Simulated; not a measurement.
According to the unnamed program at the r²SCAN level (PAW), ZnTe in the zinc blende structure (F-43m) relaxes to a = 6.115 Å. Zn has 4 nearest neighbours from 2.65 Å (tetrahedral); Te has 4 nearest neighbours from 2.65 Å (tetrahedral). Against the elements it lies at -0.57 eV/atom, with no fitted shifts.

It is gapped at this level: 1.78 eV (direct). The valence maximum lies at Γ and the conduction minimum at Γ.

Measured, for comparison: gap (eV) 2.43 [direct; static lattice; as given in Anna Miglio, Véronique Brousseau-Couture, Emile Godbout et al., npj Computational Materials (2020), arXiv:2011.12765] against 1.78 (no spin–orbit coupling); a (Å) 6.104 [room temperature; as given in Martin Albrecht, Beate Paulus, Hermann Stoll, Physical review. B, Condensed matter (1997), arXiv:cond-mat/9706128] against 6.115; ΔH_f (eV/atom) -0.61 [room temperature; 298 K; as given in Yubo Zhang, Daniil A. Kitchaev, Julia Yang et al., npj Computational Materials (2018), doi:10.1038/s41524-018-0065-z] against -0.57. The calculation is for a static lattice.

Symmetry was held in the r²SCAN relaxation. The references are the lowest solids computed at this level, not always the standard phases. Scalar-relativistic: spin–orbit coupling is off unless named, which matters more the heavier the elements.

Potentials: the earlier of the program's two PAW sets. The files were generated under PBE; for other functionals the program regenerates the frozen cores, and for LDA and PBEsol the local potential too.
